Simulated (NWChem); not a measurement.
**H2O (SMILES O): wB97X/6-311+G(d,p) (density fitting)**

Aim: energy and gradient of H2O. 

Program for the calculation: NWChem 7.3.0.

**What was measured.**

From NIST CCCBDB, for the gas: dipole moment 1.85 D.

How close the calculation comes is told below.

## 1. Starting point

H2O: 3 atoms, total charge 0, spin state singlet. As SMILES, `O`. Geometry: relaxed at PBE0-D4/def2-TZVP.

Bond lengths: O1–H2 0.960 Å, O1–H3 0.960 Å. Angles: H2–O1–H3 105.1°.

## 2. Energy and gradient at wB97X/6-311+G(d,p) (density fitting)

File mol.xyz:

```xyz
3

O     -0.302700     0.200200    -0.140600
H      0.466500     0.548400     0.315300
H     -0.163800    -0.748600    -0.174700
```

File mol.nw:

```
START mol
memory stack 880 mb heap 220 mb global 1100 mb
GEOMETRY units angstroms noautosym nocenter noautoz
  load format xyz mol.xyz
END
BASIS spherical bse
  * library 6-311+G**
END
BASIS "cd basis" spherical
  * library "dgauss a2 dft coulomb fitting"
END
DFT
  xc wb97x
  grid fine
  convergence energy 1e-08
  maxiter 100
  mulliken
  noprint "final vectors analysis"
END
TASK dft gradient
```

Command:

```
nwchem mol.nw > mol.out
```

Log:

```text
[...]
          Wavefunction type:  closed shell.
          No. of atoms     :     3
          No. of electrons :    10
[...]
          Charge           :     0
          Spin multiplicity:     1
[...]
          AO basis - number of functions:    34
[...]
              XC Information
              --------------
                       wb97x  Method XC Functional
                     Hartree-Fock (Exact) Exchange  1.000
                         wb97x Exchange Functional  1.000
                      wb97x Correlation Functional  1.000
[...]
 d= 0,ls=0.0,diis     1    -76.3955087018 -8.56D+01  1.24D-02  4.27D-01     0.3
[...]
 d= 0,ls=0.0,diis     8    -76.4351927998 -1.25D-09  7.02D-07  2.87D-11     1.8
         Total DFT energy =      -76.435192799767
      One electron energy =     -122.987202379664
           Coulomb energy =       46.696281992899
    Exchange-Corr. energy =       -9.315573831772
 Nuclear repulsion energy =        9.171301418770
[...]
      Total Density - Mulliken Population Analysis
     ---------------------------------------------
    Atom       Charge   Shell Charges
 -----------   ------   -------------------------------------------------------
    1 O    8     8.51   1.09  0.91  0.97  1.00  2.06  0.76  1.49  0.03  0.20  0.01
    2 H    1     0.74   0.27  0.38  0.02  0.07
    3 H    1     0.74   0.27  0.38  0.02  0.07
[...]
  wavefunction    = closed shell
[...]
                         DFT ENERGY GRADIENTS
    atom               coordinates                        gradient
                 x          y          z           x          y          z
   1 O      -0.572020   0.378323  -0.265695   -0.001392   0.000882  -0.000651
   2 H       0.881557   1.036326   0.595831    0.001061   0.000283   0.000606
   3 H      -0.309537  -1.414649  -0.330135    0.000331  -0.001165   0.000045
[...]
```

It took 2.7 s on 1 thread of AMD EPYC 9R45 (Zen 5), shared host; peak memory 0.11 GiB.

## 3. Results

At wB97X/6-311+G** (density fitting):

| quantity | value |
| --- | --- |
| total energy | -76.43519 Eh |
| dipole moment | 2.19 D |
| largest force on an atom | 0.091 eV/Å |

The measured dipole moment is 1.85 D (NIST CCCBDB); the computed value is 0.34 D (18 %) too high.
